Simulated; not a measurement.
**N₂H₄ (triplet): one geometry, many settings at distance N1–H4 along a hydrogen transfer = 1.188 Å**

What do other methods and options give for N₂H₄ (triplet) at this geometry, and how long do they take?

Computed with an electronic-structure code, Gaussian basis. Level: the settings change from run to run.

2 further runs of the same task are left out: 1 that didn't finish, 1 set aside as unsound or not needed.

### 1 What is computed

The geometry derives from fragments relaxed apart (PBE0/def2-TZVP) and kept rigid, so it is no stationary point. A hydrogen atom is moved between rigid fragments.

6 atoms, charge 0, spin multiplicity 3.

Atoms are counted from 1 here; the program's logs count them from 0.

Bond lengths: N1–H2 1.012 Å, N1–H3 1.012 Å, N1–H4 1.188 Å, H4–N5 1.172 Å, N5–H6 1.040 Å. Angles: H2–N1–H3 107.1°, H2–N1–H4 107.1°, H3–N1–H4 107.1°, N1–H4–N5 180.0°, H4–N5–H6 105.0°.

### 2 BCCD(T) on UHF/cc-pVDZ

Contents of in.yaml:

```yaml
crystal:
  periodic: [false, false, false]
  atoms:
    - {symbol: N, position_ang: [-1.132899, 0.013798, -0.027687]}
    - {symbol: H, position_ang: [-1.430178, 0.981632, -0.027687]}
    - {symbol: H, position_ang: [-1.430178, -0.388500, 0.852572]}
    - {symbol: H, position_ang: [0.055101, 0.013798, -0.027687]}
    - {symbol: N, position_ang: [1.227101, 0.013798, -0.027687]}
    - {symbol: H, position_ang: [1.496183, -0.990428, -0.027687]}
basis:
  gaussian: {orbitals: cc-pVDZ}
magnetization: {spin_polarized: true, initial_magnetization: 2}
correlation: {method: bccd_t, electrons: valence, diis_vectors: 4}
```

The run is started by

```console
$ dft run in.yaml --threads 1 --pin off --events-out ev --progress --plain --max-ram 2393MiB
```

The log of the run:

```text
Functional definition: HF
  name "HF"
  cite "Fock, Z. Phys. 61, 126 (1930) doi:10.1007/BF01340294"
  parent pbe
  exchange = exact_x
  correlation = 0
445 factors; integrals over basis functions are off by at most 1.5e-3 eV
mean field evaluation 1: about -3021.0834 eV, gradient 1.8e1 eV
mean field evaluation 2: about -3021.1250 eV, gradient 1.8e1 eV
mean field evaluation 4: about -3022.9544 eV, gradient 2.8e0 eV
mean field evaluation 8: about -3023.0494 eV, gradient 2.6e-1 eV
mean field evaluation 16: about -3022.5602 eV, gradient 8.5e0 eV
mean field evaluation 32: about -3022.2806 eV, gradient 7.5e0 eV
mean field evaluation 64: about -3020.5302 eV, gradient 3.1e-3 eV
mean field evaluation 96: about -3020.5302 eV, gradient 5.9e-3 eV
mean field -3023.05236694 eV, -111.0951253865 hartree, gradient 1.6e-6 eV, S^2 2.044702; 3 other end points of the search recorded, 0 dependent functions left out
determinant -3023.05236694 eV, -111.0951253865 hartree, with singles and doubles -3032.49024852 eV, -111.4419611375 hartree
determinant -3020.53023240 eV, -111.0024386519 hartree, with singles and doubles -3029.89391654 eV, -111.3465476971 hartree
2 core orbitals not correlated: weight in the atoms' cores, before any rotation towards them, 1.000 or more for the frozen orbitals, at most 0.000 for the correlated occupied ones
reference -3023.05236694 eV, -111.0951253865 hartree; 8, 6 occupied and 38, 40 virtual orbitals, 445 factors
second order -8.47178061 eV of doubles, -0.00000000 eV of singles
cycle   1  -9.42309634 eV  change    1.5e-2 eV  update   4.9e-3
cycle   2  -9.42603068 eV  change   -2.9e-3 eV  update   2.4e-3
cycle   3  -9.42445027 eV  change    1.6e-3 eV  update   2.0e-3
cycle   4  -9.42446778 eV  change   -1.8e-5 eV  update   1.2e-3
cycle   5  -9.42477245 eV  change   -3.0e-4 eV  update   6.3e-4
cycle   6  -9.42464337 eV  change    1.3e-4 eV  update   3.0e-4
cycle   7  -9.42469013 eV  change   -4.7e-5 eV  update   2.1e-4
cycle   8  -9.42459560 eV  change    9.5e-5 eV  update   1.3e-4
cycle   9  -9.42460543 eV  change   -9.8e-6 eV  update   7.3e-5
cycle  10  -9.42460985 eV  change   -4.4e-6 eV  update   2.9e-5
cycle  11  -9.42461911 eV  change   -9.3e-6 eV  update   1.6e-5
cycle  12  -9.42462416 eV  change   -5.0e-6 eV  update   8.8e-6
perturbative correction -0.23637428 eV, -0.0086865947 hartree
Total energy: -3032.71336538 eV, -111.4501605306 hartree
```

Run time: 2.1 s. Hardware: 1 thread of Intel Xeon 6975P-C, shared host.

From the report: ⟨S²⟩ of the determinant 2.045 (pure triplet: 2.00); correlation -9.6610 eV; largest double amplitude 0.03.

### 3 CCSD on UHF/cc-pVDZ

Edit in.yaml of step 2 so:

```diff
@@ -12,2 +12,2 @@
 magnetization: {spin_polarized: true, initial_magnetization: 2}
-correlation: {method: bccd_t, electrons: valence, diis_vectors: 4}
+correlation: {method: ccsd, electrons: outside_noble_gas}
```

Same command.

The log of the run:

```text
Functional definition: HF
  name "HF"
  cite "Fock, Z. Phys. 61, 126 (1930) doi:10.1007/BF01340294"
  parent pbe
  exchange = exact_x
  correlation = 0
445 factors; integrals over basis functions are off by at most 1.5e-3 eV
mean field evaluation 1: about -3021.0834 eV, gradient 1.8e1 eV
mean field evaluation 2: about -3021.1250 eV, gradient 1.8e1 eV
mean field evaluation 4: about -3022.9544 eV, gradient 2.8e0 eV
mean field evaluation 8: about -3023.0494 eV, gradient 2.6e-1 eV
mean field evaluation 16: about -3022.5602 eV, gradient 8.5e0 eV
mean field evaluation 32: about -3022.2806 eV, gradient 7.5e0 eV
mean field evaluation 64: about -3020.5302 eV, gradient 3.1e-3 eV
mean field evaluation 96: about -3020.5302 eV, gradient 5.9e-3 eV
mean field -3023.05236694 eV, -111.0951253865 hartree, gradient 1.6e-6 eV, S^2 2.044702; 3 other end points of the search recorded, 0 dependent functions left out
determinant -3023.05236694 eV, -111.0951253865 hartree, with singles and doubles -3032.49024852 eV, -111.4419611375 hartree
determinant -3020.53023240 eV, -111.0024386519 hartree, with singles and doubles -3029.89391654 eV, -111.3465476971 hartree
2 core orbitals not correlated: weight in the atoms' cores, before any rotation towards them, 1.000 or more for the frozen orbitals, at most 0.000 for the correlated occupied ones
reference -3023.05236694 eV, -111.0951253865 hartree; 8, 6 occupied and 38, 40 virtual orbitals, 445 factors
second order -8.47178061 eV of doubles, -0.00000000 eV of singles
cycle   1  -9.43849450 eV  change   -6.1e-4 eV  update   2.3e-3
cycle   2  -9.43978052 eV  change   -1.3e-3 eV  update   1.8e-3
cycle   3  -9.43923447 eV  change    5.5e-4 eV  update   9.4e-4
cycle   4  -9.43964200 eV  change   -4.1e-4 eV  update   4.0e-4
cycle   5  -9.44037235 eV  change   -7.3e-4 eV  update   2.1e-4
cycle   6  -9.44051334 eV  change   -1.4e-4 eV  update   1.4e-4
cycle   7  -9.44021240 eV  change    3.0e-4 eV  update   7.0e-5
cycle   8  -9.44018034 eV  change    3.2e-5 eV  update   1.6e-5
cycle   9  -9.44018849 eV  change   -8.1e-6 eV  update   6.9e-6
Total energy: -3032.49255543 eV, -111.4420459147 hartree
```

Run time: 1.6 s. Hardware: 1 thread of Intel Xeon 6975P-C, shared host.

From the report: ⟨S²⟩ of the determinant 2.045 (pure triplet: 2.00); correlation -9.4402 eV; T1 0.018; largest double amplitude 0.03.

### 4 NEVPT4(SD)(8,5)/6-31G

Edit in.yaml of step 3 so:

```diff
@@ -10,4 +10,5 @@
 basis:
-  gaussian: {orbitals: cc-pVDZ}
-magnetization: {spin_polarized: true, initial_magnetization: 2}
-correlation: {method: ccsd, electrons: outside_noble_gas}
+  gaussian: {orbitals: 6-31G}
+magnetization: {spin_polarized: false, initial_magnetization: 2}
+correlation: {method: fic_nevpt4_sd, electrons: valence, active_space: {window: {electrons: 8, orbitals: 5}, states: [{multiplicity: 3, weights: [1, 1, 1]}]}}
+scf: {lower_state_search: full}
```

The command is unchanged.

The log of the run:

```text
Functional definition: HF
  name "HF"
  cite "Fock, Z. Phys. 61, 126 (1930) doi:10.1007/BF01340294"
  parent pbe
  exchange = exact_x
  correlation = 0
619 factors; integrals over basis functions are off by at most 7.3e-8 eV
mean field evaluation 1: about -3019.5621 eV, gradient 2.2e1 eV
mean field evaluation 2: about -3019.5607 eV, gradient 2.2e1 eV
mean field evaluation 4: about -3020.9199 eV, gradient 4.0e0 eV
mean field evaluation 8: about -3021.0095 eV, gradient 4.4e-1 eV
mean field evaluation 16: about -3021.0166 eV, gradient 1.9e-6 eV
mean field evaluation 32: about -2975.4683 eV, gradient 5.9e1 eV
mean field evaluation 64: about -3020.1787 eV, gradient 5.2e0 eV
mean field evaluation 96: about -3020.9304 eV, gradient 8.0e-1 eV
mean field -3021.01658782 eV, -111.0203118837 hartree, gradient 1.9e-6 eV, S^2 2.000000; 7 other end points of the search recorded, 0 dependent functions left out
reference -3021.01658782 eV, -111.0203118837 hartree; 10, 8 occupied and 16, 18 virtual orbitals, 619 factors
state -3020.66393364 eV, -111.0073520819 hartree
state -3018.93964778 eV, -110.9439857451 hartree
state -3018.66382613 eV, -110.9338494863 hartree
state -3020.66393364 eV, -111.0073520819 hartree; corrected -3026.85202580 eV, -111.2347602743 hartree
state -3018.93964778 eV, -110.9439857451 hartree; corrected -3024.82930708 eV, -111.1604267322 hartree
state -3018.66382613 eV, -110.9338494863 hartree; corrected -3024.61673439 eV, -111.1526148301 hartree
Total energy: -3025.43268909 eV, -111.1826006122 hartree
```

It took 0.57 s on 1 thread of Intel Xeon 6975P-C, shared host.

From the report: 25 determinants; active occupations (of the averaged states) 2.00, 1.86, 1.47, 1.37, 1.30.

### 5 CASSCF(2,7)/6-31G*

Edit in.yaml of step 4 so:

```diff
@@ -10,5 +10,6 @@
 basis:
-  gaussian: {orbitals: 6-31G}
+  gaussian: {orbitals: "6-31G*"}
 magnetization: {spin_polarized: false, initial_magnetization: 2}
-correlation: {method: fic_nevpt4_sd, electrons: valence, active_space: {window: {electrons: 8, orbitals: 5}, states: [{multiplicity: 3, weights: [1, 1, 1]}]}}
-scf: {lower_state_search: full}
+hamiltonian: {pseudopotentials: {relativity: none}}
+correlation: {active_space: {window: {electrons: 2, orbitals: 7}, states: [{multiplicity: 3, weights: [1, 1, 1, 0.5]}], root: 1}}
+scf: {lower_state_search: off}
```

Same command.

The log of the run:

```text
Functional definition: HF
  name "HF"
  cite "Fock, Z. Phys. 61, 126 (1930) doi:10.1007/BF01340294"
  parent pbe
  exchange = exact_x
  correlation = 0
these checks for a lower state are left out or cut short: stability, starts, cluster_reference, orbital_swaps, neighbouring_geometries, increment
703 factors; integrals over basis functions are off by at most 2.5e-7 eV
mean field evaluation 1: about -3020.5115 eV, gradient 2.3e1 eV
mean field evaluation 2: about -3020.5118 eV, gradient 2.3e1 eV
mean field evaluation 4: about -3021.9157 eV, gradient 4.0e0 eV
mean field evaluation 8: about -3021.9860 eV, gradient 3.2e-1 eV
mean field -3021.99080589 eV, -111.0561137376 hartree, gradient 1.8e-6 eV, S^2 2.000000; 0 other end points of the search recorded, 0 dependent functions left out
reference -3021.99080589 eV, -111.0561137376 hartree; 10, 8 occupied and 28, 30 virtual orbitals, 703 factors
state -3021.66623997 eV, -111.0441861599 hartree
state -3012.60926352 eV, -110.7113484146 hartree
state -3011.93312125 eV, -110.6865006443 hartree
state -3011.36978330 eV, -110.6657983565 hartree
Total energy: -3012.60926352 eV, -110.7113484146 hartree
Checks for a lower state left out: stability, starts, cluster_reference, orbital_swaps, neighbouring_geometries, increment
```

Run time: 0.42 s. Hardware: 1 thread of Intel Xeon 6975P-C, shared host.

From the report: 49 determinants; active occupations (of the averaged states) 0.71, 0.57, 0.55, 0.16, 0.00, 0.00, 0.00.

### 6 MP2 on ROHF/cc-pVDZ

Edit in.yaml of step 5 so:

```diff
@@ -10,6 +10,5 @@
 basis:
-  gaussian: {orbitals: "6-31G*"}
+  gaussian: {orbitals: cc-pVDZ}
 magnetization: {spin_polarized: false, initial_magnetization: 2}
-hamiltonian: {pseudopotentials: {relativity: none}}
-correlation: {active_space: {window: {electrons: 2, orbitals: 7}, states: [{multiplicity: 3, weights: [1, 1, 1, 0.5]}], root: 1}}
-scf: {lower_state_search: off}
+correlation: {method: mp2, electrons: outside_noble_gas}
+accuracy: high
```

The command is unchanged.

The log of the run:

```text
Functional definition: HF
  name "HF"
  cite "Fock, Z. Phys. 61, 126 (1930) doi:10.1007/BF01340294"
  parent pbe
  exchange = exact_x
  correlation = 0
1059 factors; integrals over basis functions are off by at most 3.2e-9 eV
mean field evaluation 1: about -3020.9625 eV, gradient 2.4e1 eV
mean field evaluation 2: about -3021.0011 eV, gradient 2.4e1 eV
mean field evaluation 4: about -3022.5084 eV, gradient 3.9e0 eV
mean field evaluation 8: about -3022.5793 eV, gradient 3.8e-1 eV
mean field evaluation 16: about -3022.5864 eV, gradient 2.2e-5 eV
mean field evaluation 32: about -3022.3967 eV, gradient 1.7e0 eV
mean field -3022.58640875 eV, -111.0780017390 hartree, gradient 2.4e-8 eV, S^2 2.000000; 3 other end points of the search recorded, 0 dependent functions left out
2 core orbitals not correlated: weight in the atoms' cores, before any rotation towards them, 1.000 or more for the frozen orbitals, at most 0.000 for the correlated occupied ones
reference -3022.58640875 eV, -111.0780017390 hartree; 8, 6 occupied and 38, 40 virtual orbitals, 1059 factors
second order -8.81052223 eV of doubles, -0.23735205 eV of singles
Total energy: -3031.63428303 eV, -111.4105049858 hartree
```

Wall time 0.6 s (1 thread of Intel Xeon 6975P-C, shared host).

### 7 MP2 on ROHF/cc-pVDZ

Edit in.yaml of step 6 so:

```diff
@@ -10,5 +10,5 @@
 basis:
-  gaussian: {orbitals: cc-pVDZ}
+  gaussian: {orbitals: cc-pVDZ, fitting: {mean_field: def2-universal-jkfit}}
 magnetization: {spin_polarized: false, initial_magnetization: 2}
-correlation: {method: mp2, electrons: outside_noble_gas}
-accuracy: high
+correlation: {method: mp2, electrons: all}
+output: {forces: true}
```

Launched as before.

The log of the run:

```text
Functional definition: HF
  name "HF"
  cite "Fock, Z. Phys. 61, 126 (1930) doi:10.1007/BF01340294"
  parent pbe
  exchange = exact_x
  correlation = 0
226 factors; integrals over basis functions are off by at most 2.2e-1 eV
mean field evaluation 1: about -3021.0035 eV, gradient 2.4e1 eV
mean field evaluation 2: about -3022.1286 eV, gradient 1.3e1 eV
mean field evaluation 4: about -3022.5623 eV, gradient 1.1e0 eV
mean field evaluation 8: about -3022.5853 eV, gradient 5.4e-2 eV
mean field evaluation 16: about -3022.1513 eV, gradient 5.4e0 eV
mean field -3022.58532871 eV, -111.0779620483 hartree, gradient 2.5e-6 eV, S^2 2.000000; 3 other end points of the search recorded, 0 dependent functions left out
mean field evaluation 32: about -3017.7240 eV, gradient 1.0e1 eV
reference -3022.58532871 eV, -111.0779620483 hartree; 10, 8 occupied and 38, 40 virtual orbitals, 226 factors
second order -8.93316946 eV of doubles, -0.23852501 eV of singles
the calculation of the forces begins
Total energy: -3031.75702318 eV, -111.4150156033 hartree
Atom 0 at    -1.132899     0.013798    -0.027687 Å, force    -1.990968    -1.055165    -1.275746 eV/Å
Atom 1 at    -1.430178     0.981632    -0.027687 Å, force     0.309756     0.723873     0.328999 eV/Å
Atom 2 at    -1.430178    -0.388500     0.852572 Å, force     0.140513    -0.041896     0.739441 eV/Å
Atom 3 at     0.055101     0.013798    -0.027687 Å, force     0.976096    -0.059976     0.054114 eV/Å
Atom 4 at     1.227101     0.013798    -0.027687 Å, force     1.039555     0.537416     0.095615 eV/Å
Atom 5 at     1.496183    -0.990428    -0.027687 Å, force    -0.474952    -0.104252     0.057577 eV/Å
Dipole moment:    -0.206072    -0.122590     0.280428 e Å
```

Run time: 0.36 s. Hardware: 1 thread of Intel Xeon 6975P-C, shared host.

### 8 BCCD on ROHF/cc-pVDZ

Edit in.yaml of step 7 so:

```diff
@@ -10,5 +10,5 @@
 basis:
-  gaussian: {orbitals: cc-pVDZ, fitting: {mean_field: def2-universal-jkfit}}
+  gaussian: {orbitals: cc-pVDZ}
 magnetization: {spin_polarized: false, initial_magnetization: 2}
-correlation: {method: mp2, electrons: all}
+correlation: {method: bccd, electrons: outside_noble_gas}
 output: {forces: true}
```

Same command.

The log of the run:

```text
Functional definition: HF
  name "HF"
  cite "Fock, Z. Phys. 61, 126 (1930) doi:10.1007/BF01340294"
  parent pbe
  exchange = exact_x
  correlation = 0
445 factors; integrals over basis functions are off by at most 1.5e-3 eV
mean field evaluation 1: about -3020.9625 eV, gradient 2.4e1 eV
mean field evaluation 2: about -3021.0010 eV, gradient 2.4e1 eV
mean field evaluation 4: about -3022.5083 eV, gradient 3.9e0 eV
mean field evaluation 8: about -3022.5793 eV, gradient 3.8e-1 eV
mean field evaluation 16: about -3022.5864 eV, gradient 2.2e-5 eV
mean field evaluation 32: about -3022.4604 eV, gradient 1.0e0 eV
mean field evaluation 64: about -3020.6590 eV, gradient 3.2e0 eV
mean field -3022.58636659 eV, -111.0780001894 hartree, gradient 1.5e-6 eV, S^2 2.000000; 3 other end points of the search recorded, 0 dependent functions left out
mean field evaluation 96: about -3019.6899 eV, gradient 1.0e1 eV
2 core orbitals not correlated: weight in the atoms' cores, before any rotation towards them, 1.000 or more for the frozen orbitals, at most 0.000 for the correlated occupied ones
reference -3022.58636659 eV, -111.0780001894 hartree; 8, 6 occupied and 38, 40 virtual orbitals, 445 factors
second order -8.81051057 eV of doubles, -0.23735266 eV of singles
cycle   1  -9.59444392 eV  change   -5.4e-1 eV  update   6.6e-2
cycle   2  -9.84171358 eV  change   -2.5e-1 eV  update   2.6e-2
cycle   3  -9.89650918 eV  change   -5.5e-2 eV  update   1.8e-2
cycle   4  -9.89451840 eV  change    2.0e-3 eV  update   1.1e-2
cycle   5  -9.89222916 eV  change    2.3e-3 eV  update   8.2e-3
cycle   6  -9.88881493 eV  change    3.4e-3 eV  update   4.4e-3
cycle   7  -9.88914558 eV  change   -3.3e-4 eV  update   2.2e-3
cycle   8  -9.88933735 eV  change   -1.9e-4 eV  update   1.0e-3
cycle   9  -9.88953534 eV  change   -2.0e-4 eV  update   4.4e-4
cycle  10  -9.88932141 eV  change    2.1e-4 eV  update   2.3e-4
cycle  11  -9.88950751 eV  change   -1.9e-4 eV  update   1.4e-4
cycle  12  -9.88952337 eV  change   -1.6e-5 eV  update   6.1e-5
cycle  13  -9.88952282 eV  change    5.5e-7 eV  update   2.6e-5
cycle  14  -9.88950928 eV  change    1.4e-5 eV  update   9.6e-6
cycle  15  -9.88950286 eV  change    6.4e-6 eV  update   4.0e-6
cycle  16  -9.88950265 eV  change    2.1e-7 eV  update   1.7e-6
cycle  17  -9.88950310 eV  change   -4.5e-7 eV  update   9.9e-7
cycle  18  -9.88950347 eV  change   -3.7e-7 eV  update   5.8e-7
the calculation of the forces begins
Total energy: -3032.47587006 eV, -111.4414327386 hartree
Atom 0 at    -1.132899     0.013798    -0.027687 Å, force    -0.777584    -1.089135    -1.220656 eV/Å
Atom 1 at    -1.430178     0.981632    -0.027687 Å, force     0.173571     0.747594     0.303332 eV/Å
Atom 2 at    -1.430178    -0.388500     0.852572 Å, force    -0.014512    -0.068917     0.755852 eV/Å
Atom 3 at     0.055101     0.013798    -0.027687 Å, force    -1.880400     0.178080     0.078852 eV/Å
Atom 4 at     1.227101     0.013798    -0.027687 Å, force     2.794285     0.558595     0.032667 eV/Å
Atom 5 at     1.496183    -0.990428    -0.027687 Å, force    -0.295360    -0.326217     0.049952 eV/Å
Dipole moment:    -0.022957    -0.125004     0.266696 e Å
```

Wall time 4.2 s (1 thread of Intel Xeon 6975P-C, shared host); peak memory 0.25 GiB.

From the report: correlation -9.8895 eV; largest double amplitude 0.03.

### 9 CISD/cc-pVDZ

Edit in.yaml of step 8 so:

```diff
@@ -12,3 +12,4 @@
 magnetization: {spin_polarized: false, initial_magnetization: 2}
-correlation: {method: bccd, electrons: outside_noble_gas}
+correlation: {active_space: {ras: {orbitals: [6, 2, 38], electrons: 14, max_holes: 2, max_particles: 2}, fixed_orbitals: true}}
+accuracy: high
 output: {forces: true}
```

The command is unchanged.

The log of the run:

```text
Functional definition: HF
  name "HF"
  cite "Fock, Z. Phys. 61, 126 (1930) doi:10.1007/BF01340294"
  parent pbe
  exchange = exact_x
  correlation = 0
1059 factors; integrals over basis functions are off by at most 3.2e-9 eV
mean field evaluation 1: about -3020.9625 eV, gradient 2.4e1 eV
mean field evaluation 2: about -3021.0011 eV, gradient 2.4e1 eV
mean field evaluation 4: about -3022.5084 eV, gradient 3.9e0 eV
mean field evaluation 8: about -3022.5793 eV, gradient 3.8e-1 eV
mean field evaluation 16: about -3022.5864 eV, gradient 2.2e-5 eV
mean field evaluation 32: about -3022.3967 eV, gradient 1.7e0 eV
mean field -3022.58640875 eV, -111.0780017390 hartree, gradient 2.4e-8 eV, S^2 2.000000; 3 other end points of the search recorded, 0 dependent functions left out
reference -3022.58640875 eV, -111.0780017390 hartree; 10, 8 occupied and 38, 40 virtual orbitals, 1059 factors
state -3031.64214730 eV, -111.4107939925 hartree
the calculation of the forces begins
Total energy: -3031.64214730 eV, -111.4107939925 hartree
Atom 0 at    -1.132899     0.013798    -0.027687 Å, force    -0.902736    -0.949444    -1.010225 eV/Å
Atom 1 at    -1.430178     0.981632    -0.027687 Å, force     0.295509     0.515116     0.283704 eV/Å
Atom 2 at    -1.430178    -0.388500     0.852572 Å, force     0.110115     0.014391     0.538062 eV/Å
Atom 3 at     0.055101     0.013798    -0.027687 Å, force    -1.518169     0.152237     0.098735 eV/Å
Atom 4 at     1.227101     0.013798    -0.027687 Å, force     2.413562     0.318044     0.044466 eV/Å
Atom 5 at     1.496183    -0.990428    -0.027687 Å, force    -0.398281    -0.050345     0.045258 eV/Å
Dipole moment:    -0.044750    -0.127484     0.273371 e Å
```

It took 11 s on 1 thread of Intel Xeon 6975P-C, shared host; peak memory 0.32 GiB.

From the report: 449,452 determinants.

### 10 The runs in one table

Where basis and cores are those of an earlier UCCSDT(Q)/cc-pVDZ run (-3032.7548 eV), and the state is the same kind, the miss against it is given.

```csv
level,correlated,functions,energy (eV),from UCCSDT(Q) (meV),time
BCCD(T) on UHF/cc-pVDZ,valence,48,-3032.7134,41.5,2.1 s
CCSD on UHF/cc-pVDZ,outside noble gas,48,-3032.4926,262.3,1.6 s
"NEVPT4(SD)(8,5)/6-31G (mean of several states)",valence,26,-3025.4327,,0.57 s
"CASSCF(2,7)/6-31G* (excited root 1 of an average)",,38,-3012.6093,,0.42 s
MP2 on ROHF/cc-pVDZ,outside noble gas,48,-3031.6343,1120.6,0.6 s
MP2 on ROHF/cc-pVDZ,all,48,-3031.7570,,0.36 s
BCCD on ROHF/cc-pVDZ,outside noble gas,48,-3032.4759,279.0,4.2 s
CISD/cc-pVDZ,outside noble gas,48,-3031.6421,1112.7,11 s
```

### 11 Summary of results

```
quantity                        value
    runs                            8
quickest  MP2 on ROHF/cc-pVDZ, 0.36 s
 slowest           CISD/cc-pVDZ, 11 s
```

In words: Total energies in different bases, with other cores or another treatment of relativity can't be set against each other. CISD/cc-pVDZ took 29 times as long as MP2 on ROHF/cc-pVDZ; the jobs differ in more than the method. Among the correlated runs with a miss given, it spans +41 to +1121 meV.
